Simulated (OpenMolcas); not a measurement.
**CH3Cl (chloromethane): B3PW91/def2-TZVPP**

Aim: the vertical electron affinity of CH3Cl (chloromethane) at B3PW91/def2-TZVPP, from 2 runs. 

Program for the calculation: OpenMolcas 26.06.

**Experimental background.**

NIST CCCBDB quotes, for the gas: dipole moment 1.87 D.

How close the calculation comes is told below.

## 1. Starting point

The species is CH3Cl (5 atoms), meant as a singlet with charge 0. SMILES: `CCl`. Geometry: relaxed at PBE0-D4/def2-TZVP.

Bond lengths: C1–Cl2 1.773 Å, C1–H3 1.087 Å, C1–H4 1.088 Å, C1–H5 1.088 Å. Angles: Cl2–C1–H3 108.7°, Cl2–C1–H4 108.7°, Cl2–C1–H5 108.6°, H3–C1–H4 110.3°, H3–C1–H5 110.3°, H4–C1–H5 110.3°.

## 2. The energy at B3PW91/def2-TZVPP

coord.xyz

```xyz
5

C     -0.120900     0.010000     0.051300
Cl     1.469400    -0.290800    -0.672500
H     -0.284800    -0.715400     0.844700
H     -0.880000    -0.097100    -0.720100
H     -0.133800     1.019700     0.455100
```

job.input

```
&gateway
 baslib
 $CurrDir
 coord
 coord.xyz
 basis
 def2-TZVPP
 group
 NoSym

&seward

&scf
 ksdft
 HYB_GGA_XC_B3PW91
 prorbitals
 0
```

The basis set def2-TZVPP is read from a file made from the Basis Set Exchange's data (not shown).

Run with:

```bash
$ export MOLCAS_MEM=1860
$ pymolcas job.input > job.log
```

Output:

```text
--- Start Module: gateway ---
[...]
--- Stop Module: gateway /rc=_RC_ALL_IS_WELL_ ---
--- Start Module: seward ---
[...]
      Basis functions          115
--- Stop Module: seward /rc=_RC_ALL_IS_WELL_ ---
[...]
--- Start Module: scf ---
[...]
       Convergence after  10 Iterations
[...]
::    Total KS-DFT energy                            -500.0899196659
[...]
      Total spin, S                                     0.0000000000
[...]
      Total electronic charge=   26.000000
      Total            charge=   -0.000000
[...]
      Dipole Moment (debye):
      Origin of the operator (angstrom)=    0.9726   -0.1968   -0.4464
                   X= -1.7000E+00               Y=  3.2165E-01               Z=  7.7372E-01           Total=  1.8953E+00
      Quadrupole Moment (debye*angstrom):
[...]
--- Stop Module: scf /rc=_RC_ALL_IS_WELL_ ---
[...]
```

Run time: 16 s. Hardware: 1 thread of Arm Neoverse V1, shared host; peak memory 0.7 GiB.

## 3. The doublet anion

coord.xyz is that of step 2.

job.inp

```
>>> EXPORT MOLCAS_PRINT=2

&GATEWAY
  BasLib = $CurrDir
  Coord = coord.xyz
  Basis = def2-TZVPP
  Group = NoSym

&SEWARD

&SCF
  UHF
  Charge = -1
  Spin = 2
  KSDFT = HYB_GGA_XC_B3PW91
  PrOrbitals = 0
```

The basis set def2-TZVPP is read from a file made from the Basis Set Exchange's data (not shown).

Run with:

```bash
$ export MOLCAS_MEM=1860
$ pymolcas job.inp > job.log
```

Output:

```text
--- Start Module: gateway ---
[...]
--- Stop Module: gateway /rc=_RC_ALL_IS_WELL_ ---
--- Start Module: seward ---
[...]
      Basis functions          115
--- Stop Module: seward /rc=_RC_ALL_IS_WELL_ ---
[...]
--- Start Module: scf ---
[...]
       Convergence after  17 Iterations
[...]
::    Total KS-DFT energy                            -499.9938407580
[...]
      Total spin, S                                     0.5006025652
[...]
      Total electronic charge=   27.000000
      Total            charge=   -1.000000
[...]
      Dipole Moment (debye):
      Origin of the operator (angstrom)=    0.9726   -0.1968   -0.4464
                   X=  3.2369E+00               Y= -6.1250E-01               Z= -1.4728E+00           Total=  3.6086E+00
      Center of Charge (angstrom)
[...]
--- Stop Module: scf /rc=_RC_ALL_IS_WELL_ ---
[...]
```

Wall time 29 s (1 thread of Arm Neoverse V1, shared host); peak memory 0.7 GiB.

## 4. Outcome

At B3PW91/def2-TZVPP:

```
                                         quantity          value
                      singlet CH3Cl: total energy  -500.08992 Eh
                     singlet CH3Cl: dipole moment         1.90 D
                       singlet CH3Cl: HOMO energy       -8.19 eV
                       singlet CH3Cl: LUMO energy        0.65 eV
                     singlet CH3Cl: HOMO–LUMO gap        8.84 eV
                      doublet anion: total energy  -499.99384 Eh
doublet anion: HOMO energy (highest over α and β)        4.43 eV
 doublet anion: LUMO energy (lowest over α and β)        6.39 eV
                              doublet anion: ⟨S²⟩          0.751
vertical electron affinity (to the doublet anion)      -2.614 eV
```

**Reading.** The anion lies 2.61 eV (252 kJ/mol) above the neutral: the electron isn't bound at this level, and such a value depends on the basis. Without diffuse functions anions come out too high. Mulliken charges (singlet CH3Cl) run from -0.23 on C1 to +0.13 on H3; they depend strongly on the basis. At B3PW91/def2-TZVPP: Experiment gives 1.87 D for the dipole moment (NIST CCCBDB), so the computed value is 0.03 D (1.4 %) too high. The HOMO (doublet anion) lies at positive energy, 4.43 eV; only total energies tell whether the electron is bound.
